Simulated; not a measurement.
**C4H6O: single points with varied inputs**

How do the results and run time of C4H6O respond when the settings are drawn wide?

Method: the settings change from run to run; program: unnamed code, Gaussian basis.

**1. The relaxed structure**

The structure was relaxed beforehand with PBE0-D4 in a triple-zeta def2 set.

11 atoms, charge 0, spin multiplicity 1.

Atoms are counted from 1 here; the program's logs count them from 0.

Bond lengths: C1–C2 1.331 Å, C1–H6 1.082 Å, C1–H7 1.086 Å, C2–C3 1.457 Å, C2–H8 1.085 Å, C3–C4 1.335 Å, C3–O5 1.357 Å, C4–H9 1.080 Å, C4–H10 1.082 Å, O5–H11 0.961 Å. Angles: C2–C1–H6 121.1°, C2–C1–H7 123.1°, H6–C1–H7 115.8°, C1–C2–C3 125.7°, C1–C2–H8 119.5°, C3–C2–H8 114.8°, C2–C3–C4 121.9°, C2–C3–O5 118.3°, C4–C3–O5 119.8°, C3–C4–H9 119.9°, C3–C4–H10 121.1°, H9–C4–H10 118.9°, C3–O5–H11 109.0°.

**2. r2SCANh/def2-TZVPD**

Options: density fitting with def2-universal-jkfit, D3(BJ) with three-body dispersion.

File in.yaml:

```yaml
crystal:
  periodic: [false, false, false]
  atoms:
    - {symbol: C, position_ang: [-1.672923, -0.648680, -0.164289]}
    - {symbol: C, position_ang: [-0.573878, -0.276243, 0.487962]}
    - {symbol: C, position_ang: [0.640228, 0.249703, -0.122779]}
    - {symbol: C, position_ang: [1.638891, 0.749247, 0.609422]}
    - {symbol: O, position_ang: [0.730162, 0.251752, -1.476462]}
    - {symbol: H, position_ang: [-2.531556, -1.041747, 0.364580]}
    - {symbol: H, position_ang: [-1.782290, -0.559112, -1.241253]}
    - {symbol: H, position_ang: [-0.540821, -0.356805, 1.569517]}
    - {symbol: H, position_ang: [1.551598, 0.786627, 1.685654]}
    - {symbol: H, position_ang: [2.533449, 1.139318, 0.142978]}
    - {symbol: H, position_ang: [0.072341, -0.351061, -1.834630]}
basis:
  gaussian: {orbitals: def2-TZVPD, fitting: {mean_field: def2-universal-jkfit}}
hamiltonian: {xc: {name: r2SCANh}, dispersion: d3bjatm}
```

Command:

```console
$ dft run in.yaml --threads 4 --pin off --events-out ev --progress --plain --max-ram 10444MiB
```

The log of the run:

```text
Functional definition: r2SCANh
  name "r2SCANh"
  cite "Bursch, Neugebauer, Ehlert & Grimme, J. Chem. Phys. 156, 134105 (2022) doi:10.1063/5.0086040"
  cite "Furness, Kaplan, Ning, Perdew & Sun, J. Phys. Chem. Lett. 11, 8208 (2020) doi:10.1021/acs.jpclett.0c02405"
  cite "Furness, Kaplan, Ning, Perdew & Sun, J. Phys. Chem. Lett. 11, 9248 (2020) doi:10.1021/acs.jpclett.0c03077"
  parent r2scan
  parameter a = 0.1
  parameter k0 = 0.174
  parameter k1 = 0.065
  parameter a1 = 4.9479
  exchange = (1 - a)*r2scan_x(k0 = k0, k1 = k1, a1 = a1) + a*exact_x
  correlation = r2scan_c
485 factors; integrals over basis functions are off by at most 8.8e-1 eV
mean field evaluation 1: about -6280.6842 eV, gradient 6.6e1 eV
mean field evaluation 2: about -6277.8194 eV, gradient 7.4e1 eV
mean field evaluation 4: about -6290.1231 eV, gradient 5.1e0 eV
mean field evaluation 8: about -6290.1889 eV, gradient 2.3e-1 eV
mean field evaluation 16: about -6290.1890 eV, gradient 4.8e-5 eV
mean field -6290.18901800 eV, -231.1601827681 hartree, gradient 4.7e-5 eV, S^2 0.000000; 0 other end points of the search recorded, 0 dependent functions left out
reference -6290.18903190 eV, -231.1601832789 hartree; 19, 19 occupied and 223, 223 virtual orbitals, 485 factors
Total energy: -6290.24895094 eV, -231.1623852632 hartree
```

It took 2.3 s on 4 threads of Intel Xeon Platinum 8488C, shared host.

**3. wB97X/x2c-TZVPPall**

This run has charge +1, multiplicity 2, restricted open-shell orbitals, high accuracy.

Edit in.yaml of step 2 so:

```diff
@@ -15,3 +15,7 @@
 basis:
-  gaussian: {orbitals: def2-TZVPD, fitting: {mean_field: def2-universal-jkfit}}
-hamiltonian: {xc: {name: r2SCANh}, dispersion: d3bjatm}
+  gaussian: {orbitals: x2c-TZVPPall}
+total_charge: 1
+magnetization: {spin_polarized: false, initial_magnetization: 1}
+hamiltonian: {xc: {name: wB97X}}
+accuracy: high
+output: {forces: true}
```

Same command.

The log of the run, shortened:

```text
Functional definition: wB97X
  name "wB97X"
  cite "Chai & Head-Gordon, J. Chem. Phys. 128, 084106 (2008) doi:10.1063/1.2834918"
  cite "Becke, J. Chem. Phys. 107, 8554 (1997) doi:10.1063/1.475007"
[...]
  # The coefficients of nought are those of the uniform gas.
[...]
      + exact_x_lr(omega)
[...]
      + integral(e_c_pw_opposite_spin*poly(b97_u_opposite, 1, cos1, cos2, cos3, cos4))
4273 factors; integrals over basis functions are off by at most 5.1e-8 eV
464 factors; integrals over basis functions are off by at most 2.1e-9 eV
[...]
mean field -6286.80711573 eV, -231.0359001523 hartree, gradient 8.2e-8 eV, S^2 0.750000; 0 other end points of the search recorded, 0 dependent functions left out
[...]
reference -6286.80711268 eV, -231.0359000401 hartree; 19, 18 occupied and 220, 221 virtual orbitals, 4273 factors
Total energy: -6286.80711268 eV, -231.0359000401 hartree
[...]
Atom 1 at    -0.573878    -0.276243     0.487962 Å, force     0.875439     0.097104     0.669387 eV/Å
Atom 2 at     0.640228     0.249703    -0.122779 Å, force    -3.750982    -1.642435    -3.892734 eV/Å
Atom 3 at     1.638891     0.749247     0.609422 Å, force     2.567302     1.437096     1.456406 eV/Å
Atom 4 at     0.730162     0.251752    -1.476462 Å, force     0.695306     0.044662     2.485724 eV/Å
Atom 5 at    -2.531556    -1.041747     0.364580 Å, force     0.024503     0.020408     0.022347 eV/Å
Atom 6 at    -1.782290    -0.559112    -1.241253 Å, force    -0.078099    -0.017234     0.020278 eV/Å
Atom 7 at    -0.540821    -0.356805     1.569517 Å, force    -0.026002     0.011153    -0.047874 eV/Å
Atom 8 at     1.551598     0.786627     1.685654 Å, force     0.037905    -0.041384     0.039124 eV/Å
Atom 9 at     2.533449     1.139318     0.142978 Å, force     0.043162     0.018014    -0.028644 eV/Å
Atom 10 at     0.072341    -0.351061    -1.834630 Å, force    -0.171354     0.065323    -0.313499 eV/Å
Dipole moment:    -0.047262    -0.087418     0.246828 e Å
```

Wall time 36 s (4 threads of Intel Xeon Platinum 8488C, shared host); peak memory 2.4 GiB.

Largest force 5.650 eV/Å.

**4. rPW86-PBE/aug-cc-pVDZ**

Options: atoms shaken by 0.15 Å.

File in.yaml:

```yaml
crystal:
  periodic: [false, false, false]
  atoms:
    - {symbol: C, position_ang: [-1.556483, -0.518129, -0.181532]}
    - {symbol: C, position_ang: [-0.341009, -0.271739, 0.717192]}
    - {symbol: C, position_ang: [0.410448, 0.170755, 0.143106]}
    - {symbol: C, position_ang: [1.605152, 0.730809, 0.518256]}
    - {symbol: O, position_ang: [0.374904, 0.231977, -1.343717]}
    - {symbol: H, position_ang: [-2.601102, -1.046361, 0.253912]}
    - {symbol: H, position_ang: [-1.979157, -0.657578, -1.292544]}
    - {symbol: H, position_ang: [-0.604843, -0.513827, 1.632721]}
    - {symbol: H, position_ang: [1.622333, 0.807361, 1.687128]}
    - {symbol: H, position_ang: [2.585138, 1.218062, 0.295500]}
    - {symbol: H, position_ang: [-0.163536, -0.543412, -1.742705]}
basis:
  gaussian: {orbitals: aug-cc-pVDZ}
hamiltonian: {xc: {name: rPW86-PBE}}
output: {forces: true}
```

Launched as before.

The log of the run, shortened:

```text
Functional definition: rPW86-PBE
  name "rPW86-PBE"
  cite "Murray, Lee & Langreth, J. Chem. Theory Comput. 5, 2754 (2009) doi:10.1021/ct900365q"
  cite "Perdew, Burke & Ernzerhof, Phys. Rev. Lett. 77, 3865 (1996) doi:10.1103/PhysRevLett.77.3865"
  parent pbe
[...]
1475 factors; their error is unknown
[...]
mean field -6296.31754907 eV, -231.3854021311 hartree, gradient 2.7e-5 eV, S^2 0.000000; 0 other end points of the search recorded, 0 dependent functions left out
[...]
reference -6296.31774784 eV, -231.3854094356 hartree; 19, 19 occupied and 150, 150 virtual orbitals, 1475 factors
Total energy: -6296.31774784 eV, -231.3854094356 hartree
Atom 0 at    -1.556483    -0.518129    -0.181532 Å, force    -4.172289    -2.962038     1.706322 eV/Å
Atom 1 at    -0.341009    -0.271739     0.717192 Å, force   -36.068551   -18.090920    15.362751 eV/Å
Atom 2 at     0.410448     0.170755     0.143106 Å, force    34.319018    18.577292   -26.617620 eV/Å
Atom 3 at     1.605152     0.730809     0.518256 Å, force     1.709261     1.132784     4.897636 eV/Å
Atom 4 at     0.374904     0.231977    -1.343717 Å, force    -0.073291    -0.711680    -0.522817 eV/Å
Atom 5 at    -2.601102    -1.046361     0.253912 Å, force     2.711406     1.278790     0.274370 eV/Å
Atom 6 at    -1.979157    -0.657578    -1.292544 Å, force     2.232476     1.030951     1.714472 eV/Å
Atom 7 at    -0.604843    -0.513827     1.632721 Å, force    -0.483203    -0.859849     4.893288 eV/Å
Atom 8 at     1.622333     0.807361     1.687128 Å, force    -0.135858    -0.232509    -1.382940 eV/Å
Atom 9 at     2.585138     1.218062     0.295500 Å, force    -1.075575    -0.574808    -1.507409 eV/Å
Atom 10 at    -0.163536    -0.543412    -1.742705 Å, force     1.036606     1.411988     1.181947 eV/Å
Dipole moment:    -0.106193    -0.207531     0.240846 e Å
```

It took 3.3 s on 4 threads of Intel Xeon Platinum 8488C, shared host.

Largest force 47.238 eV/Å, dipole 1.61 D.

**5. PBE0-DH/def2-mTZVP**

File in.yaml:

```yaml
crystal:
  periodic: [false, false, false]
  atoms:
    - {symbol: C, position_ang: [-1.672923, -0.648680, -0.164289]}
    - {symbol: C, position_ang: [-0.573878, -0.276243, 0.487962]}
    - {symbol: C, position_ang: [0.640228, 0.249703, -0.122779]}
    - {symbol: C, position_ang: [1.638891, 0.749247, 0.609422]}
    - {symbol: O, position_ang: [0.730162, 0.251752, -1.476462]}
    - {symbol: H, position_ang: [-2.531556, -1.041747, 0.364580]}
    - {symbol: H, position_ang: [-1.782290, -0.559112, -1.241253]}
    - {symbol: H, position_ang: [-0.540821, -0.356805, 1.569517]}
    - {symbol: H, position_ang: [1.551598, 0.786627, 1.685654]}
    - {symbol: H, position_ang: [2.533449, 1.139318, 0.142978]}
    - {symbol: H, position_ang: [0.072341, -0.351061, -1.834630]}
basis:
  gaussian: {orbitals: def2-mTZVP}
hamiltonian: {xc: {name: PBE0-DH}}
```

Same command.

The log of the run, shortened:

```text
Functional definition: PBE0-DH
  name "PBE0-DH"
  cite "Brémond & Adamo, J. Chem. Phys. 135, 024106 (2011) doi:10.1063/1.3604569"
  cite "Perdew, Burke & Ernzerhof, Phys. Rev. Lett. 77, 3865 (1996) doi:10.1103/PhysRevLett.77.3865"
[...]
1131 factors; integrals over basis functions are off by at most 1.2e-3 eV
[...]
mean field -6282.43749542 eV, -230.8753195677 hartree, gradient 4.0e-6 eV, S^2 0.000000; 0 other end points of the search recorded, 0 dependent functions left out
5 core orbitals not correlated: weight in the atoms' cores, before any rotation towards them, 1.000 or more for the frozen orbitals, at most 0.000 for the correlated occupied ones
reference -6282.43751470 eV, -230.8753202760 hartree; 14, 14 occupied and 99, 99 virtual orbitals, 1131 factors
second order -24.58204685 eV of doubles, -0.00000000 eV of singles
Total energy: -6285.51027055 eV, -230.9882419710 hartree
```

It took 1.2 s on 4 threads of Intel Xeon Platinum 8488C, shared host.

**6. SPW92/def2-SVP**

This run has charge +1, multiplicity 2, atoms shaken by 0.03 Å, a grid of angular degree 23.

File in.yaml:

```yaml
crystal:
  periodic: [false, false, false]
  atoms:
    - {symbol: C, position_ang: [-1.701861, -0.704384, -0.136557]}
    - {symbol: C, position_ang: [-0.542062, -0.262658, 0.491407]}
    - {symbol: C, position_ang: [0.606174, 0.237853, -0.109874]}
    - {symbol: C, position_ang: [1.602045, 0.765901, 0.614876]}
    - {symbol: O, position_ang: [0.776724, 0.253683, -1.474458]}
    - {symbol: H, position_ang: [-2.529376, -1.066398, 0.384213]}
    - {symbol: H, position_ang: [-1.794575, -0.578527, -1.251327]}
    - {symbol: H, position_ang: [-0.549042, -0.413864, 1.573476]}
    - {symbol: H, position_ang: [1.524479, 0.761795, 1.662992]}
    - {symbol: H, position_ang: [2.526173, 1.145233, 0.171463]}
    - {symbol: H, position_ang: [0.086114, -0.352787, -1.866713]}
basis:
  gaussian: {orbitals: def2-SVP, final_grid: {core_spheres: 8, valence_spheres: 7, degree: 23}}
total_charge: 1
magnetization: {spin_polarized: true, initial_magnetization: 1}
hamiltonian: {xc: {name: SPW92}}
```

The command is unchanged.

The log of the run:

```text
Functional definition: SPW92
  name "SPW92"
  cite "Dirac, Proc. Camb. Phil. Soc. 26, 376 (1930) doi:10.1017/S0305004100016108"
  cite "Slater, Phys. Rev. 81, 385 (1951) doi:10.1103/PhysRev.81.385"
  cite "Perdew & Wang, Phys. Rev. B 45, 13244 (1992) doi:10.1103/PhysRevB.45.13244"
  exchange = slater_x
  correlation = pw_c
1123 factors; their error is unknown
mean field evaluation 1: about -6209.9014 eV, gradient 5.3e1 eV
mean field evaluation 2: about -6182.2477 eV, gradient 9.2e1 eV
mean field evaluation 4: about -6223.4325 eV, gradient 7.2e0 eV
mean field evaluation 8: about -6223.7498 eV, gradient 3.1e-1 eV
mean field evaluation 16: about -6223.6943 eV, gradient 1.9e-3 eV
mean field -6223.69433958 eV, -228.7165484082 hartree, gradient 3.1e-5 eV, S^2 0.753667; 1 other end points of the search recorded, 0 dependent functions left out
reference -6223.69436818 eV, -228.7165494592 hartree; 19, 18 occupied and 81, 82 virtual orbitals, 1123 factors
Total energy: -6223.69436818 eV, -228.7165494592 hartree
```

Wall time 0.45 s (4 threads of Intel Xeon Platinum 8488C, shared host).

⟨S²⟩ 0.754.

(Part 1 of 2 ends here.)
